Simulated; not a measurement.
According to LDA (plane waves, PAW), Fe in the bcc (W type) structure (Im-3m) relaxes to a = 2.751 Å.

Electronic character: metallic (no gap). The magnetic state found is ferromagnetic.

Measured, for comparison: a (Å) 2.853 [static lattice; 0 K; as given in Daniel Mejia-Rodriguez, S. B. Trickey, Physical review. B. (2018), arXiv:1807.09216] against 2.751. The calculation is for a static lattice.

The LDA relaxation kept the symmetry of its start. Spin order of the final state: ferromagnetic, chosen from 3 collinear starts compared on coarse meshes (ties went to the first, and starts can fall back to one state), not a proven ground state. Textbook magnetic order: ferromagnetic.

Potentials: the earlier of the program's two PAW sets. The files were generated under PBE; for other functionals the program regenerates the frozen cores, and for LDA and PBEsol the local potential too.
